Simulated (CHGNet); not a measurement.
Rock-salt ScN

The numbers are results of the machine-learned potential CHGNet 0.3.0 (trained on PBE and PBE+U data), not measurements.

Cell: relaxed at this level.

For rock-salt ScN, the lattice constant a is 4.523 Å and the volume per atom comes out as 11.56 Å³/atom.

Measured, for comparison: lattice constant a 4.501 Å (room temperature, not corrected to a static lattice, our sources range from 4.500 to 4.520; as tabulated in Ekuma et al. (2012), arXiv:1206.4277); equilibrium volume per atom 11.40 Å³/atom (room temperature, not corrected to a static lattice; as tabulated in Ekuma et al. (2012), arXiv:1206.4277). Computed (rounded) less measured: lattice constant a +0.5 % (+0.1 % to +0.5 % over the range), equilibrium volume per atom +1.4 %.

A machine-learned potential is trained on density-functional data: it inherits that level's misses and adds fitting errors of its own.

Note: the model gives imaginary modes for this phase (in the spectrum interpolated from a supercell).
